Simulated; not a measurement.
TiCo (CsCl type, space group No. 221), the unnamed program at the PBE level (PAW), all energies at zero smearing, with the estimated change up to a 700 eV cutoff added, with one set of potentials and settings (totals compare only within such a set). Cell of 2 atoms (1 Ti, 1 Co): -7626.627 eV.

```tsv
element	reference phase	E (eV/atom)
Ti	P6/mmm, 3 atoms in the cell	-2499.6739
Co	P6_3/mmc, 2 atoms in the cell, spin-polarised	-5126.1559
```

Formation energy per atom, worked out: (-7626.627 − 1×(-2499.6739) − 1×(-5126.1559))/2 = -0.399 eV/atom (-38 kJ per mol of atoms), at 0 K, without zero-point energy or fitted corrections.

Measured, for comparison: ΔH_f (eV/atom) -0.43 [room temperature; 298 K; as given in Amanda Wang, Ryan Kingsbury, Matthew McDermott et al., Scientific Reports (2021), doi:10.1038/s41598-021-94550-5] against -0.40. The calculation is for a static lattice.

Space group Pm-3m (CsCl type). Symmetry was held in the PBE relaxation. The final state is ferromagnetic, chosen from 3 collinear starts compared on coarse meshes (ties went to the first, and starts can fall back to one state), not a proven ground state. The references are the lowest solids computed at this level, not always the standard phases.

Potentials: the later of the program's two PAW sets.
